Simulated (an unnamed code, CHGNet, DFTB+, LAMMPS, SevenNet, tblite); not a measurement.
**Ladder of methods for the elastic constant C11 of 2H MoS2**

Reference value: 238 GPa (measured, temperature not stated, no zero-point or thermal correction; as tabulated in Guerrero et al. (2021), arXiv:2010.02198).

Question: What do REBO MoS.rebomos, DFTB cp2k-nonscc, GFN1-xTB, CHGNet 0.3.0, SevenNet-0, LDA, PBE, PBEsol, PBE-D3(BJ), PBE-D4, r²SCAN, r²SCAN+rVV10 give, and how far is each from the reference?

Answer: 
```tsv
level (code)	value (GPa)	cell (Å³/atom)	difference (%)
REBO MoS.rebomos (LAMMPS)	255	17.62	+7.1
DFTB cp2k-nonscc (DFTB+)	237	20.46	-0.4
GFN1-xTB (tblite)	151	18.16	-37
CHGNet 0.3.0	131	25.86	-45
SevenNet-0	152	20.95	-36
LDA (unnamed code)	243	16.99	+2.1
PBE (unnamed code)	178	21.66	-25
PBEsol (unnamed code)	225	17.92	-5.5
PBE-D3(BJ) (unnamed code)	231	17.31	-2.9
PBE-D4 (unnamed code)	229	17.46	-3.8
r²SCAN (unnamed code)	217	19.02	-8.8
r²SCAN+rVV10 (unnamed code)	232	18.07	-2.5
```

The reference's temperature isn't stated, so close values are not ranked against it. Off by more than 25 %, or 35 % on the side where a correction would as a rule narrow the miss (bounds picked here): GFN1-xTB (-37 %), CHGNet 0.3.0 (-45 %), SevenNet-0 (-36 %), PBE (-25 %).

The reference isn't brought to a static lattice, while the calculations are for one, so the differences are not the levels' errors alone. A static lattice is as a rule stiffer than a warm one, by over a tenth in soft solids. The crystal itself was run without spin with LDA, PBE, PBEsol, PBE-D3(BJ), PBE-D4, r²SCAN, r²SCAN+rVV10; a magnetic state was not tried in these runs. DFTB cp2k-nonscc: this tight-binding set is not self-consistent in the charges. GFN1-xTB: the method was fitted mainly to molecules. GFN1-xTB: the run uses a supercell at the zone centre in place of a k mesh. CHGNet 0.3.0, SevenNet-0: these were trained on PBE and PBE+U data, which hold no dispersion term, and like PBE they space the layers too widely, which lowers C11 per volume. LDA: LDA has no dispersion term either, though it tends to give short spacings of layers, chains or molecules. PBE, PBEsol, r²SCAN: the cell comes from a level without a dispersion term, which matters for the spacing of layers, chains or molecules. PBE-D3(BJ), PBE-D4: the dispersion coefficients are held fixed in the derivatives. Each level is taken at its own relaxed cell. Cutoffs differ between the levels. The unnamed code's density-functional and Hartree–Fock values are scalar-relativistic unless marked +SOC, with PAW data made under PBE.

Empirical potentials (REBO MoS.rebomos) are fitted to chosen data: where that held the value shown, agreement is built in, and what lay outside the fit can be far off. Machine-learned potentials (CHGNet 0.3.0, SevenNet-0) are trained on DFT data: a solid inside that data is no test of them.

Differences are worked out from the printed values.

The unnamed code is a first-principles code.
